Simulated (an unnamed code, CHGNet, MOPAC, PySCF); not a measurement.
**Ladder of methods for the lattice parameter a of zinc-blende BP**

Reference value: 4.525 Å (measured, static lattice: zero-point anharmonic expansion removed; as tabulated in Mejia-Rodriguez and Trickey (2018), arXiv:1807.09216).

| level (code) | value (Å) |
|---|---|
| MNDO semi-empirical Hartree-Fock (MOPAC) | 4.338 |
| CHGNet 0.3.0 | 4.541 |
| LDA (unnamed code) | ? |
| PBE (unnamed code) | 4.548 |
| PBE-D4 (unnamed code) | ? |
| r²SCAN (unnamed code) | ? |
| PBE0 (unnamed code) | 4.523 |
| Hartree–Fock (unnamed code) | 4.584 |
| CCSD (PySCF) | 4.509 ± 0.02 |

### Question
Fill in the missing entries.

### Answer

- LDA (unnamed code), value (Å): 4.490
- PBE-D4 (unnamed code), value (Å): 4.504
- r²SCAN (unnamed code), value (Å): 4.537

Errors against the reference: MNDO semi-empirical Hartree-Fock (MOPAC) -4.13 %, CHGNet 0.3.0 +0.35 %, LDA -0.77 %, PBE +0.51 %, PBE-D4 -0.46 %, r²SCAN +0.27 %, PBE0 -0.04 %, Hartree–Fock +1.30 %, CCSD -0.35 %.

Once the reference is moved by up to 0.10 % (a margin picked here for doubts on the reference and the settings) and values within 0.10 % count as equal, the nearest can be PBE0 (-0.04 %) or r²SCAN (+0.27 %) by the central values. CCSD (-0.35 %) can't be ruled out as the nearest either, since its bar of ± 0.02 Å spans the reference. Farthest off among them: MNDO semi-empirical Hartree-Fock (MOPAC) (-4.13 %). Within 2 %: CHGNet 0.3.0, LDA, PBE, PBE-D4, r²SCAN, PBE0, Hartree–Fock, CCSD.

A ± on a computed value is a rough bar: the spread of its extrapolation, a floor set from checks against published values, or a statistical error. MNDO semi-empirical Hartree-Fock (MOPAC): the method was fitted mainly to molecules. MNDO semi-empirical Hartree-Fock (MOPAC): the run uses a supercell at the zone centre in place of a k mesh. Cutoffs and k meshes differ between the levels. The unnamed code's density-functional and Hartree–Fock values are scalar-relativistic unless marked +SOC, with PAW data made under PBE.

Machine-learned potentials (CHGNet 0.3.0) are trained on DFT data: a solid inside that data is no test of them.

Differences are worked out from the printed values.
